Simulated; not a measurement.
**C₆H₁₂: a spread of methods and bases**

How do the results and run time of C₆H₁₂ respond when the settings are drawn wide?

Program: an electronic-structure code, Gaussian basis. Level of theory: the settings change from run to run. These are calculated values, not measurements.

## Step 1: The geometry

The structure was relaxed beforehand with PBE0-D4 in a triple-zeta def2 set.

SMILES `C/C=C/CCC`, 18 atoms, charge 0, spin multiplicity 1.

Atoms are counted from 1 here; the program's logs count them from 0.

Bond lengths: C1–C2 1.490 Å, C1–H7 1.095 Å, C1–H8 1.095 Å, C1–H9 1.092 Å, C2–C3 1.327 Å, C2–H10 1.090 Å, C3–C4 1.492 Å, C3–H11 1.091 Å, C4–C5 1.529 Å, C4–H12 1.097 Å, C4–H13 1.096 Å, C5–C6 1.518 Å, C5–H14 1.096 Å, C5–H15 1.095 Å, C6–H16 1.092 Å, C6–H17 1.094 Å, C6–H18 1.092 Å. Angles: C2–C1–H7 111.2°, C2–C1–H8 111.2°, C2–C1–H9 111.4°, H7–C1–H8 106.5°, H7–C1–H9 108.1°, H8–C1–H9 108.1°, C1–C2–C3 125.2°, C1–C2–H10 116.5°, C3–C2–H10 118.3°, C2–C3–C4 125.4°, C2–C3–H11 118.5°, C4–C3–H11 116.0°, C3–C4–C5 113.1°, C3–C4–H12 109.2°, C3–C4–H13 109.5°, C5–C4–H12 108.6°, C5–C4–H13 109.6°, H12–C4–H13 106.7° and more.

Coordinates:

```xyz
18

C     0.40965    0.11309    2.85924
C    -0.08223   -0.43704    1.56490
C     0.62079   -0.49314    0.44040
C     0.13134   -1.03772   -0.85981
C     0.11686    0.00335   -1.98014
C    -0.86514    1.13455   -1.73204
H    -0.22064    0.93937    3.20372
H     0.38639   -0.64642    3.64752
H     1.43425    0.48044    2.77218
H    -1.10122   -0.82335    1.55750
H     1.63979   -0.10302    0.44296
H     0.77428   -1.87171   -1.16673
H    -0.87557   -1.44930   -0.72811
H     1.12712    0.41080   -2.10236
H    -0.12579   -0.49677   -2.92333
H    -0.63369    1.66186   -0.80367
H    -1.88691    0.75319   -1.64529
H    -0.84930    1.86183   -2.54696
```

## Step 2: wB97X-V/6-31G

This run has atoms shaken by 0.03 Å, a point charge of 1.00 e beside it.

The input, in.yaml:

```yaml
crystal:
  periodic: [false, false, false]
  atoms:
    - {symbol: C, position_ang: [0.428991, 0.125321, 2.874019]}
    - {symbol: C, position_ang: [-0.090173, -0.462872, 1.539494]}
    - {symbol: C, position_ang: [0.600811, -0.528079, 0.445579]}
    - {symbol: C, position_ang: [0.148758, -1.046699, -0.795562]}
    - {symbol: C, position_ang: [0.140963, -0.039165, -1.994339]}
    - {symbol: C, position_ang: [-0.802821, 1.135977, -1.785086]}
    - {symbol: H, position_ang: [-0.164017, 0.943206, 3.234550]}
    - {symbol: H, position_ang: [0.410112, -0.629387, 3.696114]}
    - {symbol: H, position_ang: [1.422057, 0.524480, 2.731060]}
    - {symbol: H, position_ang: [-1.057563, -0.817488, 1.634934]}
    - {symbol: H, position_ang: [1.627036, -0.162012, 0.446313]}
    - {symbol: H, position_ang: [0.793739, -1.837608, -1.187524]}
    - {symbol: H, position_ang: [-0.919638, -1.428898, -0.697583]}
    - {symbol: H, position_ang: [1.144517, 0.420307, -2.135259]}
    - {symbol: H, position_ang: [-0.124227, -0.458746, -2.957994]}
    - {symbol: H, position_ang: [-0.598741, 1.689409, -0.794193]}
    - {symbol: H, position_ang: [-1.914921, 0.763425, -1.655364]}
    - {symbol: H, position_ang: [-0.819900, 1.857749, -2.574055]}
basis:
  gaussian: {orbitals: 6-31G, point_charges: [{charge: 1.00, position_ang: [5.214, -0.076, 0.996]}]}
hamiltonian: {xc: {name: wB97X-V}}
```

Command:

```sh
> dft run in.yaml --threads 2 --pin off --events-out ev --progress --plain --max-ram 32768MiB --backend cpu
```

Standard output:

```text
Functional definition: wB97X-V
  name "wB97X-V"
  cite "Mardirossian & Head-Gordon, Phys. Chem. Chem. Phys. 16, 9904 (2014) doi:10.1039/C3CP54374A"
  cite "Becke, J. Chem. Phys. 107, 8554 (1997) doi:10.1063/1.475007"
  cite "Vydrov & Van Voorhis, J. Chem. Phys. 133, 244103 (2010) doi:10.1063/1.3521275"
  parameter omega = 0.3/bohr
  parameter cx = 0.167
  parameter cx1 = 0.603
  parameter cx2 = 1.194
  parameter css0 = 0.556
  parameter css1 = -0.257
  parameter cos0 = 1.219
  parameter cos1 = -1.850
  parameter b = 6.0
  parameter c = 0.01
  exchange = spin_sum(e_x_unif_sr(omega)*poly(b97_u_x, 1 - cx, cx1, cx2)) + cx*exact_x_sr(omega) + exact_x_lr(omega)
  correlation = spin_sum(e_c_pw_same_spin*poly(b97_u_same, css0, css1))
      + integral(e_c_pw_opposite_spin*poly(b97_u_opposite, cos0, cos1)) + vv10(b, c)
1146 factors; integrals over basis functions are off by at most 2.1e-4 eV
385 factors; integrals over basis functions are off by at most 4.3e-6 eV
mean field evaluation 1: about -6410.4221 eV, gradient 3.5e1 eV
mean field evaluation 2: about -6412.3790 eV, gradient 2.1e1 eV
mean field evaluation 4: about -6413.5191 eV, gradient 1.3e0 eV
mean field evaluation 8: about -6413.7742 eV, gradient 4.2e-2 eV
mean field -6413.77424983 eV, -235.7018562690 hartree, gradient 7.6e-5 eV, S^2 0.000000; 0 other end points of the search recorded, 0 dependent functions left out
reference -6413.77424828 eV, -235.7018562120 hartree; 24, 24 occupied and 54, 54 virtual orbitals, 1146 factors
Total energy: -6413.77424828 eV, -235.7018562120 hartree
```

Wall time 6 s (2 threads of AMD EPYC 7R13, shared host).

## Step 3: B3LYP5/aug-pcseg-2

The input, in.yaml:

```yaml
crystal:
  periodic: [false, false, false]
  atoms:
    - {symbol: C, position_ang: [0.409655, 0.113088, 2.859242]}
    - {symbol: C, position_ang: [-0.082225, -0.437044, 1.564897]}
    - {symbol: C, position_ang: [0.620794, -0.493138, 0.440401]}
    - {symbol: C, position_ang: [0.131343, -1.037722, -0.859813]}
    - {symbol: C, position_ang: [0.116856, 0.003355, -1.980139]}
    - {symbol: C, position_ang: [-0.865139, 1.134551, -1.732038]}
    - {symbol: H, position_ang: [-0.220641, 0.939367, 3.203725]}
    - {symbol: H, position_ang: [0.386390, -0.646423, 3.647522]}
    - {symbol: H, position_ang: [1.434249, 0.480443, 2.772183]}
    - {symbol: H, position_ang: [-1.101223, -0.823353, 1.557503]}
    - {symbol: H, position_ang: [1.639791, -0.103017, 0.442963]}
    - {symbol: H, position_ang: [0.774281, -1.871712, -1.166730]}
    - {symbol: H, position_ang: [-0.875566, -1.449296, -0.728111]}
    - {symbol: H, position_ang: [1.127116, 0.410798, -2.102356]}
    - {symbol: H, position_ang: [-0.125786, -0.496773, -2.923329]}
    - {symbol: H, position_ang: [-0.633691, 1.661861, -0.803670]}
    - {symbol: H, position_ang: [-1.886910, 0.753188, -1.645294]}
    - {symbol: H, position_ang: [-0.849305, 1.861826, -2.546957]}
basis:
  gaussian: {orbitals: aug-pcseg-2}
hamiltonian: {xc: {name: B3LYP5}}
output: {forces: true}
```

Command:

```sh
> dft run in.yaml --threads 2 --pin off --events-out ev --progress --plain --max-ram 32768MiB --backend cuda --devices 0, --max-vram 18GiB
```

Standard output (excerpt; [...] marks lines left out):

```text
Functional definition: B3LYP5
  name "B3LYP5"
  cite "Stephens, Devlin, Chabalowski & Frisch, J. Phys. Chem. 98, 11623 (1994) doi:10.1021/j100096a001"
  cite "Becke, Phys. Rev. A 38, 3098 (1988) doi:10.1103/PhysRevA.38.3098"
  cite "Lee, Yang & Parr, Phys. Rev. B 37, 785 (1988) doi:10.1103/PhysRevB.37.785"
  cite "Vosko, Wilk & Nusair, Can. J. Phys. 58, 1200 (1980) doi:10.1139/p80-159"
[...]
1956 factors; their error is unknown
[...]
mean field -6415.80554407 eV, -235.7765049555 hartree, gradient 3.9e-5 eV, S^2 0.000000; 0 other end points of the search recorded, 0 dependent functions left out
[...]
reference -6415.80591997 eV, -235.7765187695 hartree; 24, 24 occupied and 528, 528 virtual orbitals, 1956 factors
Total energy: -6415.80591997 eV, -235.7765187695 hartree
Atom 0 at     0.409655     0.113088     2.859242 Å, force     0.058843     0.081156     0.216665 eV/Å
[...]
Atom 8 at     1.434249     0.480443     2.772183 Å, force    -0.045727    -0.011133     0.024444 eV/Å
Atom 9 at    -1.101223    -0.823353     1.557503 Å, force     0.061614     0.027512     0.021881 eV/Å
Atom 10 at     1.639791    -0.103017     0.442963 Å, force    -0.059919    -0.029057    -0.008786 eV/Å
Atom 11 at     0.774281    -1.871712    -1.166730 Å, force    -0.034309     0.022552     0.006110 eV/Å
Atom 12 at    -0.875566    -1.449296    -0.728111 Å, force     0.053842     0.004085    -0.018122 eV/Å
Atom 13 at     1.127116     0.410798    -2.102356 Å, force    -0.044897    -0.018963    -0.008981 eV/Å
Atom 14 at    -0.125786    -0.496773    -2.923329 Å, force     0.017241     0.028959     0.031800 eV/Å
Atom 15 at    -0.633691     1.661861    -0.803670 Å, force    -0.029260    -0.005069    -0.069176 eV/Å
Atom 16 at    -1.886910     0.753188    -1.645294 Å, force     0.033967     0.030548    -0.009430 eV/Å
Atom 17 at    -0.849305     1.861826    -2.546957 Å, force    -0.010958    -0.020122     0.036519 eV/Å
Dipole moment:     0.002735    -0.000619     0.003042 e Å
```

It took 9 s on 1 × H100 (card shared with other runs) with 2 threads of AMD EPYC 7R13, shared host; peak host memory 1.2 GiB.

Largest force 0.296 eV/Å, dipole 0.02 D.

## Step 4: revPBE/def2-TZVPD

Options: D3(BJ) with three-body dispersion, the search for lower states set to full.

in.yaml: that of step 3 with these lines changed.

```diff
@@ -22,4 +22,4 @@
 basis:
-  gaussian: {orbitals: aug-pcseg-2}
-hamiltonian: {xc: {name: B3LYP5}}
-output: {forces: true}
+  gaussian: {orbitals: def2-TZVPD}
+hamiltonian: {xc: {name: revPBE}, dispersion: d3bjatm}
+scf: {lower_state_search: full}
```

Same command.

Standard output:

```text
Functional definition: revPBE
  name "revPBE"
  cite "Zhang & Yang, Phys. Rev. Lett. 80, 890 (1998) doi:10.1103/PhysRevLett.80.890"
  cite "Perdew, Burke & Ernzerhof, Phys. Rev. Lett. 77, 3865 (1996) doi:10.1103/PhysRevLett.77.3865"
  parameter kappa = 1.245
  parameter beta = 0.06672455060314922
  exchange = pbe_x(kappa = kappa, mu = beta*pi^2/3)
  correlation = pbe_c(beta = beta)
1656 factors; their error is unknown
mean field evaluation 1: about -6396.3625 eV, gradient 9.4e1 eV
mean field evaluation 2: about -6352.5660 eV, gradient 1.5e2 eV
mean field evaluation 4: about -6417.4026 eV, gradient 1.6e1 eV
mean field evaluation 8: about -6418.0569 eV, gradient 3.2e-1 eV
mean field evaluation 16: about -6417.9665 eV, gradient 1.4e-3 eV
mean field -6417.96651127 eV, -235.8559190353 hartree, gradient 4.3e-5 eV, S^2 0.000000; 0 other end points of the search recorded, 0 dependent functions left out
reference -6417.96658384 eV, -235.8559217021 hartree; 24, 24 occupied and 306, 306 virtual orbitals, 1656 factors
Total energy: -6418.92288676 eV, -235.8910651863 hartree
```

Wall time 6 s (1 × H100 (card shared with other runs) with 2 threads of AMD EPYC 7R13, shared host); peak host memory 0.86 GiB.

## Step 5: SPW92/def2-SVP

Options: a grid of angular degree 23.

in.yaml: that of step 4 with these lines changed.

```diff
@@ -22,4 +22,3 @@
 basis:
-  gaussian: {orbitals: def2-TZVPD}
-hamiltonian: {xc: {name: revPBE}, dispersion: d3bjatm}
-scf: {lower_state_search: full}
+  gaussian: {orbitals: def2-SVP, final_grid: {core_spheres: 8, valence_spheres: 7, degree: 23}}
+hamiltonian: {xc: {name: SPW92}}
```

Command:

```sh
> dft run in.yaml --threads 2 --pin off --events-out ev --progress --plain --max-ram 32768MiB --backend cpu
```

Standard output:

```text
Functional definition: SPW92
  name "SPW92"
  cite "Dirac, Proc. Camb. Phil. Soc. 26, 376 (1930) doi:10.1017/S0305004100016108"
  cite "Slater, Phys. Rev. 81, 385 (1951) doi:10.1103/PhysRev.81.385"
  cite "Perdew & Wang, Phys. Rev. B 45, 13244 (1992) doi:10.1103/PhysRevB.45.13244"
  exchange = slater_x
  correlation = pw_c
1644 factors; their error is unknown
mean field evaluation 1: about -6332.5746 eV, gradient 8.4e1 eV
mean field evaluation 2: about -6307.7466 eV, gradient 1.3e2 eV
mean field evaluation 4: about -6351.4152 eV, gradient 1.2e1 eV
mean field evaluation 8: about -6351.7591 eV, gradient 1.8e-1 eV
mean field evaluation 16: about -6351.6831 eV, gradient 6.3e-4 eV
mean field -6351.68312122 eV, -233.4200493794 hartree, gradient 4.2e-5 eV, S^2 0.000000; 0 other end points of the search recorded, 0 dependent functions left out
reference -6351.68318142 eV, -233.4200515916 hartree; 24, 24 occupied and 120, 120 virtual orbitals, 1644 factors
Total energy: -6351.68318142 eV, -233.4200515916 hartree
```

Run time: 0.8 s. Hardware: 2 threads of AMD EPYC 7R13, shared host.

## Step 6: wB97X/aug-pcseg-2

This run has atoms shaken by 0.08 Å, a point charge of -1.00 e beside it.

The input, in.yaml:

```yaml
crystal:
  periodic: [false, false, false]
  atoms:
    - {symbol: C, position_ang: [0.427192, 0.046420, 3.000083]}
    - {symbol: C, position_ang: [-0.102680, -0.552788, 1.520539]}
    - {symbol: C, position_ang: [0.729119, -0.520111, 0.582240]}
    - {symbol: C, position_ang: [-0.007741, -1.026667, -0.872933]}
    - {symbol: C, position_ang: [0.058000, -0.040512, -2.138164]}
    - {symbol: C, position_ang: [-0.985617, 1.074429, -1.839705]}
    - {symbol: H, position_ang: [-0.242911, 0.823187, 3.168415]}
    - {symbol: H, position_ang: [0.339515, -0.606102, 3.730459]}
    - {symbol: H, position_ang: [1.419778, 0.550714, 2.836851]}
    - {symbol: H, position_ang: [-1.146635, -0.889673, 1.677836]}
    - {symbol: H, position_ang: [1.624933, 0.037102, 0.414966]}
    - {symbol: H, position_ang: [0.857467, -1.880037, -1.234261]}
    - {symbol: H, position_ang: [-0.909306, -1.397840, -0.813450]}
    - {symbol: H, position_ang: [1.255018, 0.383294, -2.099517]}
    - {symbol: H, position_ang: [-0.098689, -0.510637, -3.079338]}
    - {symbol: H, position_ang: [-0.721358, 1.673339, -0.622102]}
    - {symbol: H, position_ang: [-2.008430, 0.755026, -1.767502]}
    - {symbol: H, position_ang: [-0.912513, 1.559354, -2.530989]}
basis:
  gaussian: {orbitals: aug-pcseg-2, point_charges: [{charge: -1.00, position_ang: [5.017, -0.133, 0.808]}]}
hamiltonian: {xc: {name: wB97X}}
```

Command:

```sh
> dft run in.yaml --threads 2 --pin off --events-out ev --progress --plain --max-ram 32768MiB --backend cuda --devices 0, --max-vram 18GiB
```

Standard output (excerpt; [...] marks lines left out):

```text
Functional definition: wB97X
  name "wB97X"
  cite "Chai & Head-Gordon, J. Chem. Phys. 128, 084106 (2008) doi:10.1063/1.2834918"
  cite "Becke, J. Chem. Phys. 107, 8554 (1997) doi:10.1063/1.475007"
[...]
  # The coefficients of nought are those of the uniform gas.
[...]
      + exact_x_lr(omega)
[...]
      + integral(e_c_pw_opposite_spin*poly(b97_u_opposite, 1, cos1, cos2, cos3, cos4))
1956 factors; their error is unknown
956 factors; integrals over basis functions are off by at most 2.8e-5 eV
[...]
mean field -6412.57250104 eV, -235.6576928156 hartree, gradient 3.2e-5 eV, S^2 0.000000; 0 other end points of the search recorded, 0 dependent functions left out
reference -6412.57243022 eV, -235.6576902128 hartree; 24, 24 occupied and 528, 528 virtual orbitals, 1956 factors
Total energy: -6412.57243022 eV, -235.6576902128 hartree
```

Wall time 9 s (1 × H100 (card shared with other runs) with 2 threads of AMD EPYC 7R13, shared host); peak host memory 1.2 GiB.

## Step 7: B3LYP/x2c-TZVPPall

This run has charge +1, multiplicity 2, D3(BJ) with three-body dispersion, high accuracy.

The input, in.yaml:

```yaml
crystal:
  periodic: [false, false, false]
  atoms:
    - {symbol: C, position_ang: [0.409655, 0.113088, 2.859242]}
    - {symbol: C, position_ang: [-0.082225, -0.437044, 1.564897]}
    - {symbol: C, position_ang: [0.620794, -0.493138, 0.440401]}
    - {symbol: C, position_ang: [0.131343, -1.037722, -0.859813]}
    - {symbol: C, position_ang: [0.116856, 0.003355, -1.980139]}
    - {symbol: C, position_ang: [-0.865139, 1.134551, -1.732038]}
    - {symbol: H, position_ang: [-0.220641, 0.939367, 3.203725]}
    - {symbol: H, position_ang: [0.386390, -0.646423, 3.647522]}
    - {symbol: H, position_ang: [1.434249, 0.480443, 2.772183]}
    - {symbol: H, position_ang: [-1.101223, -0.823353, 1.557503]}
    - {symbol: H, position_ang: [1.639791, -0.103017, 0.442963]}
    - {symbol: H, position_ang: [0.774281, -1.871712, -1.166730]}
    - {symbol: H, position_ang: [-0.875566, -1.449296, -0.728111]}
    - {symbol: H, position_ang: [1.127116, 0.410798, -2.102356]}
    - {symbol: H, position_ang: [-0.125786, -0.496773, -2.923329]}
    - {symbol: H, position_ang: [-0.633691, 1.661861, -0.803670]}
    - {symbol: H, position_ang: [-1.886910, 0.753188, -1.645294]}
    - {symbol: H, position_ang: [-0.849305, 1.861826, -2.546957]}
basis:
  gaussian: {orbitals: x2c-TZVPPall}
total_charge: 1
magnetization: {spin_polarized: true, initial_magnetization: 1}
hamiltonian: {xc: {name: B3LYP}, dispersion: d3bjatm}
accuracy: high
```

Same command.

Standard output (excerpt; [...] marks lines left out):

```text
Functional definition: B3LYP
  name "B3LYP"
  cite "Stephens, Devlin, Chabalowski & Frisch, J. Phys. Chem. 98, 11623 (1994) doi:10.1021/j100096a001"
  cite "Becke, Phys. Rev. A 38, 3098 (1988) doi:10.1103/PhysRevA.38.3098"
  cite "Lee, Yang & Parr, Phys. Rev. B 37, 785 (1988) doi:10.1103/PhysRevB.37.785"
  cite "Vosko, Wilk & Nusair, Can. J. Phys. 58, 1200 (1980) doi:10.1139/p80-159"
[...]
6466 factors; integrals over basis functions are off by at most 3.9e-8 eV
[...]
mean field -6414.08106514 eV, -235.7131315235 hartree, gradient 3.8e-8 eV, S^2 0.752182; 0 other end points of the search recorded, 0 dependent functions left out
reference -6414.08111868 eV, -235.7131334913 hartree; 24, 23 occupied and 330, 331 virtual orbitals, 6466 factors
Total energy: -6414.69921065 eV, -235.7358479523 hartree
Relativity: scalar
```

It took 16 s on 1 × H100 (card shared with other runs) with 2 threads of AMD EPYC 7R13, shared host; peak host memory 1.6 GiB.

⟨S²⟩ 0.752.

## Step 8: SPW92/aug-cc-pVTZ

Set apart from the defaults: charge -1, multiplicity 2, restricted open-shell orbitals, atoms shaken by 0.03 Å, the search for lower states set to full.

The input, in.yaml:

```yaml
crystal:
  periodic: [false, false, false]
  atoms:
    - {symbol: C, position_ang: [0.484148, 0.115113, 2.899947]}
    - {symbol: C, position_ang: [-0.054062, -0.387023, 1.542801]}
    - {symbol: C, position_ang: [0.621998, -0.465317, 0.438996]}
    - {symbol: C, position_ang: [0.137504, -1.062520, -0.851068]}
    - {symbol: C, position_ang: [0.127937, 0.005526, -2.002522]}
    - {symbol: C, position_ang: [-0.867552, 1.127058, -1.743679]}
    - {symbol: H, position_ang: [-0.208237, 0.893737, 3.185914]}
    - {symbol: H, position_ang: [0.352960, -0.664877, 3.619788]}
    - {symbol: H, position_ang: [1.431074, 0.431024, 2.760146]}
    - {symbol: H, position_ang: [-1.104642, -0.800186, 1.594729]}
    - {symbol: H, position_ang: [1.647251, -0.124212, 0.459108]}
    - {symbol: H, position_ang: [0.737978, -1.908411, -1.175540]}
    - {symbol: H, position_ang: [-0.855915, -1.406616, -0.702362]}
    - {symbol: H, position_ang: [1.115162, 0.464081, -2.120228]}
    - {symbol: H, position_ang: [-0.090100, -0.524893, -2.927845]}
    - {symbol: H, position_ang: [-0.655604, 1.658591, -0.807857]}
    - {symbol: H, position_ang: [-1.899428, 0.724850, -1.656552]}
    - {symbol: H, position_ang: [-0.882138, 1.852015, -2.548926]}
basis:
  gaussian: {orbitals: aug-cc-pVTZ}
total_charge: -1
magnetization: {spin_polarized: false, initial_magnetization: 1}
hamiltonian: {xc: {name: SPW92}}
scf: {lower_state_search: full}
output: {forces: true}
```

The command is unchanged.

Standard output (excerpt; [...] marks lines left out):

```text
Functional definition: SPW92
  name "SPW92"
  cite "Dirac, Proc. Camb. Phil. Soc. 26, 376 (1930) doi:10.1017/S0305004100016108"
  cite "Slater, Phys. Rev. 81, 385 (1951) doi:10.1103/PhysRev.81.385"
  cite "Perdew & Wang, Phys. Rev. B 45, 13244 (1992) doi:10.1103/PhysRevB.45.13244"
[...]
1950 factors; their error is unknown
[...]
mean field -6358.00176379 eV, -233.6522552110 hartree, gradient 1.3e-5 eV, S^2 0.750000; 13 other end points of the search recorded, 0 dependent functions left out
[...]
reference -6358.00179694 eV, -233.6522564292 hartree; 25, 24 occupied and 527, 528 virtual orbitals, 1950 factors
Total energy: -6358.00179694 eV, -233.6522564292 hartree
Atom 0 at     0.484148     0.115113     2.899947 Å, force    -4.124655    -1.363057    -2.376060 eV/Å
Atom 1 at    -0.054062    -0.387023     1.542801 Å, force    -1.352488    -0.326386     2.941094 eV/Å
[...]
Atom 8 at     1.431074     0.431024     2.760146 Å, force     3.537653     1.245682    -0.047395 eV/Å
Atom 9 at    -1.104642    -0.800186     1.594729 Å, force     0.735523     0.390743    -0.186264 eV/Å
Atom 10 at     1.647251    -0.124212     0.459108 Å, force     0.645944     0.264322    -0.125176 eV/Å
Atom 11 at     0.737978    -1.908411    -1.175540 Å, force     0.461522    -0.435517    -0.030717 eV/Å
Atom 12 at    -0.855915    -1.406616    -0.702362 Å, force    -1.394160    -0.523973     0.118262 eV/Å
Atom 13 at     1.115162     0.464081    -2.120228 Å, force     0.413880    -0.114936     0.022170 eV/Å
Atom 14 at    -0.090100    -0.524893    -2.927845 Å, force    -0.174331    -0.093382    -0.527671 eV/Å
Atom 15 at    -0.655604     1.658591    -0.807857 Å, force     0.125537     0.012571     0.165254 eV/Å
Atom 16 at    -1.899428     0.724850    -1.656552 Å, force     0.155679     0.049227     0.007437 eV/Å
Atom 17 at    -0.882138     1.852015    -2.548926 Å, force     0.053778     0.429161    -0.497362 eV/Å
Dipole moment:     0.122496    -0.043770     0.015257 e Å
```

Wall time 24 s (1 × H100 (card shared with other runs) with 2 threads of AMD EPYC 7R13, shared host); peak host memory 1.3 GiB.

Largest force 4.951 eV/Å.

(Part 1 of 2 ends here.)
